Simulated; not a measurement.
# AlNH (doublet): one geometry, many settings at scale of all distances = 1.000

Aim: run AlNH (doublet) at one geometry under a spread of methods and options, and see what each costs and gives.

Method: the settings change from run to run; program: unnamed code, Gaussian basis.

23 further runs of the same task are left out: 3 for a known fault of the program, 1 for a mislabelled method, 18 that didn't finish, 1 set aside as unsound or not needed.

## (1) What is computed

The geometry derives from a PBE0/def2-TZVP stationary point (not a proven minimum). All distances are scaled together.

3 atoms, charge 0, spin multiplicity 2.

Atoms are counted from 1 here; the program's logs count them from 0.

Bond lengths: Al1–N2 1.733 Å, Al1–H3 1.580 Å. Angles: N2–Al1–H3 180.0°.

## (2) CCSD(T) on ROHF/cc-pVDZ

Contents of in.yaml:

```yaml
crystal:
  periodic: [false, false, false]
  atoms:
    - {symbol: Al, position_ang: [0.000000, 0.000000, 0.050833]}
    - {symbol: N, position_ang: [0.000000, 0.000000, -1.681761]}
    - {symbol: H, position_ang: [0.000000, 0.000000, 1.630928]}
basis:
  gaussian: {orbitals: cc-pVDZ}
magnetization: {spin_polarized: false, initial_magnetization: 1}
correlation: {method: ccsd_t, electrons: all}
accuracy: high
```

Run with:

```console
> dft run in.yaml --threads 1 --pin off --events-out ev --progress --plain --max-ram 2393MiB
```

The log of the run, shortened:

```text
Functional definition: HF
  name "HF"
  cite "Fock, Z. Phys. 61, 126 (1930) doi:10.1007/BF01340294"
  parent pbe
[...]
724 factors; integrals over basis functions are off by at most 3.8e-9 eV
[...]
mean field -8076.68786647 eV, -296.8128045171 hartree, gradient 2.7e-8 eV, S^2 0.750000; 6 other end points of the search recorded, 0 dependent functions left out
[...]
determinant -8076.68786647 eV, -296.8128045171 hartree, with singles and doubles -8083.03587287 eV, -297.0460894494 hartree
determinant -8075.49503233 eV, -296.7689686710 hartree, with singles and doubles -8082.05040304 eV, -297.0098741013 hartree
reference -8076.68786647 eV, -296.8128045171 hartree; 11, 10 occupied and 26, 27 virtual orbitals, 724 factors
second order -5.75805736 eV of doubles, -0.05576077 eV of singles
cycle   1  -6.34984290 eV  change   -1.8e-3 eV  update   2.5e-3
[...]
cycle  23  -6.35275593 eV  change   9.4e-10 eV  update   1.1e-9
perturbative correction -0.29460957 eV, -0.0108267018 hartree
Total energy: -8083.33523197 eV, -297.0570906934 hartree
```

Run time: 5.5 s. Hardware: 1 thread of Arm Neoverse V1, shared host.

From the report: correlation -6.6474 eV; T1 0.027; largest double amplitude 0.10.

## (3) CCSDT(Q) on UHF/cc-pVDZ

in.yaml: that of step 2 with these lines changed.

```diff
@@ -8,4 +8,5 @@
   gaussian: {orbitals: cc-pVDZ}
-magnetization: {spin_polarized: false, initial_magnetization: 1}
-correlation: {method: ccsd_t, electrons: all}
+magnetization: {spin_polarized: true, initial_magnetization: 1}
+correlation: {method: ccsdt_q, electrons: outside_noble_gas, diis_vectors: 2}
 accuracy: high
+scf: {lower_state_search: light}
```

Launched as before.

The log of the run, shortened:

```text
Functional definition: HF
  name "HF"
  cite "Fock, Z. Phys. 61, 126 (1930) doi:10.1007/BF01340294"
  parent pbe
[...]
724 factors; integrals over basis functions are off by at most 3.8e-9 eV
[...]
mean field -8076.99066437 eV, -296.8239321347 hartree, gradient 2.6e-8 eV, S^2 1.234685; 23 other end points of the search recorded, 0 dependent functions left out
determinant -8076.99066437 eV, -296.8239321347 hartree, with singles and doubles -8082.84678111 eV, -297.0391404556 hartree
determinant -8075.89928488 eV, -296.7838246782 hartree, with singles and doubles -8081.86119978 eV, -297.0029210097 hartree
determinant -8075.16993296 eV, -296.7570214895 hartree, with singles and doubles -8080.02818212 eV, -296.9355588531 hartree
determinant -8074.72611004 eV, -296.7407112981 hartree, with singles and doubles -8079.54399812 eV, -296.9177654192 hartree
determinant -8074.66975916 eV, -296.7386404413 hartree, with singles and doubles -8079.67032708 eV, -296.9224079229 hartree
determinant -8073.98036905 eV, -296.7133058221 hartree, with singles and doubles -8078.67458957 eV, -296.8858152444 hartree
determinant -8073.58778998 eV, -296.6988788074 hartree, with singles and doubles -8078.52401274 eV, -296.8802816479 hartree
determinant -8073.55151783 eV, -296.6975458306 hartree, with singles and doubles -8078.68635296 eV, -296.8862475411 hartree
6 core orbitals not correlated: weight in the atoms' cores, before any rotation towards them, 1.000 or more for the frozen orbitals, at most 0.000 for the correlated occupied ones
reference -8076.99066437 eV, -296.8239321347 hartree; 5, 4 occupied and 26, 27 virtual orbitals, 724 factors
second order -4.71884984 eV of doubles, -0.00000000 eV of singles
cycle   1  -5.16449012 eV  change   -4.5e-1 eV  update   1.2e-1
[...]
cycle  67  -6.20133082 eV  change  -5.3e-10 eV  update  9.7e-10
perturbative correction -0.04557165 eV, -0.0016747273 hartree
Total energy: -8083.23756684 eV, -297.0535015661 hartree
```

It took 23 s on 1 thread of Arm Neoverse V1, shared host.

From the report: ⟨S²⟩ of the determinant 1.235 (pure doublet: 0.75); correlation -6.2469 eV; T1 0.098; largest double amplitude 0.14.

## (4) CCSDT(Q)/cc-pVDZ

Contents of in.yaml:

```yaml
crystal:
  periodic: [false, false, false]
  atoms:
    - {symbol: Al, position_ang: [0.000000, 0.000000, 0.050833]}
    - {symbol: N, position_ang: [0.000000, 0.000000, -1.681761]}
    - {symbol: H, position_ang: [0.000000, 0.000000, 1.630928]}
basis:
  gaussian: {orbitals: cc-pVDZ, point_charges: [{charge: 1.00, position_ang: [4.803, 0.300, 0.143]}]}
magnetization: {spin_polarized: true, initial_magnetization: 1}
hamiltonian: {xc: {name: PBE}}
correlation: {method: ccsdt_q, electrons: outside_noble_gas}
accuracy: high
```

Launched as before.

The log of the run, shortened:

```text
Functional definition: PBE
  name "PBE"
  cite "Perdew, Burke & Ernzerhof, Phys. Rev. Lett. 77, 3865 (1996) doi:10.1103/PhysRevLett.77.3865"
  parent pbe
[...]
724 factors; integrals over basis functions are off by at most 3.8e-9 eV
[...]
mean field -8093.69584974 eV, -297.4378363740 hartree, gradient 2.9e-8 eV, S^2 0.763890; 4 other end points of the search recorded, 0 dependent functions left out
6 core orbitals not correlated: weight in the atoms' cores, before any rotation towards them, 1.000 or more for the frozen orbitals, at most 0.000 for the correlated occupied ones
reference -8076.10275592 eV, -296.7913021010 hartree; 5, 4 occupied and 26, 27 virtual orbitals, 724 factors
second order -6.31074518 eV of doubles, -0.44125239 eV of singles
cycle   1  -6.05572036 eV  change    6.7e-1 eV  update   1.9e-1
[...]
cycle  42  -6.99042196 eV  change   9.3e-11 eV  update  7.8e-10
perturbative correction -0.05422138 eV, -0.0019925990 hartree
Total energy: -8083.14739926 eV, -297.0501879688 hartree
```

Wall time 27 s (1 thread of Arm Neoverse V1, shared host); peak memory 0.29 GiB.

From the report: ⟨S²⟩ of the determinant 0.764 (pure doublet: 0.75); correlation -7.0446 eV; T1 0.018; largest double amplitude 0.11. The orbitals are Kohn-Sham ones, so correlation energy and T1 don't compare with those on Hartree-Fock orbitals.

## (5) CCSDT(Q)/B on UHF/6-31G*

Contents of in.yaml:

```yaml
crystal:
  periodic: [false, false, false]
  atoms:
    - {symbol: Al, position_ang: [0.000000, 0.000000, 0.050833]}
    - {symbol: N, position_ang: [0.000000, 0.000000, -1.681761]}
    - {symbol: H, position_ang: [0.000000, 0.000000, 1.630928]}
basis:
  gaussian: {orbitals: "6-31G*", point_charges: [{charge: -0.50, position_ang: [4.817, 0.097, 0.901]}]}
magnetization: {spin_polarized: true, initial_magnetization: 1}
correlation: {method: ccsdt_q_b, electrons: valence}
accuracy: high
```

Launched as before.

The log of the run, shortened:

```text
Functional definition: HF
  name "HF"
  cite "Fock, Z. Phys. 61, 126 (1930) doi:10.1007/BF01340294"
  parent pbe
[...]
645 factors; integrals over basis functions are off by at most 3.3e-9 eV
[...]
mean field -8076.63548917 eV, -296.8108796870 hartree, gradient 2.1e-8 eV, S^2 1.231478; 23 other end points of the search recorded, 0 dependent functions left out
determinant -8076.63548917 eV, -296.8108796870 hartree, with singles and doubles -8082.24507403 eV, -297.0170281282 hartree
determinant -8076.58786858 eV, -296.8091296623 hartree, with singles and doubles -8082.19396214 eV, -297.0151498008 hartree
determinant -8075.49103821 eV, -296.7688218897 hartree, with singles and doubles -8081.24551776 eV, -296.9802951129 hartree
determinant -8074.86336333 eV, -296.7457552634 hartree, with singles and doubles -8079.47591821 eV, -296.9152635288 hartree
[...]
determinant -8073.15302521 eV, -296.6829014967 hartree, with singles and doubles -8077.88631812 eV, -296.8568468027 hartree
determinant -8076.63548917 eV, -296.8108796870 hartree, with singles and doubles -8082.27075372 eV, -297.0179718395 hartree
determinant -8076.58786858 eV, -296.8091296623 hartree, with singles and doubles -8082.22275142 eV, -297.0162077872 hartree
6 core orbitals not correlated: weight in the atoms' cores, before any rotation towards them, 1.000 or more for the frozen orbitals, at most 0.000 for the correlated occupied ones
reference -8076.63548917 eV, -296.8108796870 hartree; 5, 4 occupied and 25, 26 virtual orbitals, 645 factors
second order -4.52155161 eV of doubles, -0.00000000 eV of singles
cycle   1  -4.93223187 eV  change   -4.1e-1 eV  update   1.1e-1
[...]
cycle  46  -5.94238174 eV  change   4.2e-10 eV  update   1.1e-9
perturbative correction -0.03830593 eV, -0.0014077168 hartree
Total energy: -8082.61617684 eV, -297.0306659047 hartree
```

Run time: 28 s. Hardware: 1 thread of Arm Neoverse V1, shared host; peak memory 0.26 GiB.

From the report: ⟨S²⟩ of the determinant 1.231 (pure doublet: 0.75); correlation -5.9807 eV; T1 0.098; largest double amplitude 0.15.

## (6) All runs side by side

Where basis and cores are those of an earlier RCCSDT(Q)/cc-pVDZ run (-8083.2184 eV), and the state is the same kind, the miss against it is given.

| level | correlated | functions | energy (eV) | from RCCSDT(Q) (meV) | time |
| --- | --- | --- | --- | --- | --- |
| CCSD(T) on ROHF/cc-pVDZ | all | 37 | -8083.3352 |  | 5.5 s |
| CCSDT(Q) on UHF/cc-pVDZ | outside noble gas | 37 | -8083.2376 | -19.2 | 23 s |
| CCSDT(Q)/cc-pVDZ (beside a point charge, on PBE orbitals) | outside noble gas | 37 | -8083.1474 |  | 27 s |
| CCSDT(Q)/B on UHF/6-31G* (beside a point charge) | valence | 36 | -8082.6162 |  | 28 s |

## (7) Outcome

| quantity | value |
| --- | --- |
| runs | 4 |
| quickest | CCSD(T) on ROHF/cc-pVDZ, 5.5 s |
| slowest | CCSDT(Q)/B on UHF/6-31G* (beside a point charge), 28 s |

**Reading.** Total energies in different bases, with other cores or another treatment of relativity can't be set against each other. CCSDT(Q)/B on UHF/6-31G* (beside a point charge) took 5 times as long as CCSD(T) on ROHF/cc-pVDZ; the jobs differ in more than the method.
